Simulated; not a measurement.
# 1T (CdI2-type) ZrS₂

Level of theory: PBE-D3(BJ) (PAW).

Run with plane-wave cutoff 500 eV, 12×12×6 k mesh (along the axes of the cell as run), gaussian smearing 0.02 eV, scalar-relativistic PAW data made under PBE.

Cell: relaxed at this level.

| Item | Result |
|---|---|
| volume per atom | 21.81 Å³/atom |
| equilibrium lattice constant a | 3.635 Å |
| lattice parameter c | 5.720 Å |
| band gap | 0.66 eV (on the SCF k mesh) |

Measured, for comparison: band gap 1.7 eV (temperature not stated, no zero-point or thermal correction, fundamental, indirect, our sources range from 1.68 to 1.78; as tabulated in Rybak et al. (2022), arXiv:2210.12074); lattice constant a 3.662 Å (temperature not stated, no zero-point or thermal correction; as tabulated in Björkman (2014), arXiv:1406.2436); lattice parameter c 5.805 Å (temperature not stated, zero-point anharmonic expansion removed (computed with revB86b-DF2); no thermal correction; as tabulated in Björkman (2014), arXiv:1406.2436). Computed (rounded) less measured: lattice constant a -0.7 %, lattice parameter c -1.5 %. A static lattice is as a rule a little smaller and stiffer than an uncorrected measurement, which narrows the difference in the lattice constant a and would widen misses of the other sign.

Spin–orbit coupling is not included.

Static lattice: no zero-point or thermal effects.

It cost about 50 core-seconds (a rough figure) of CPU time.
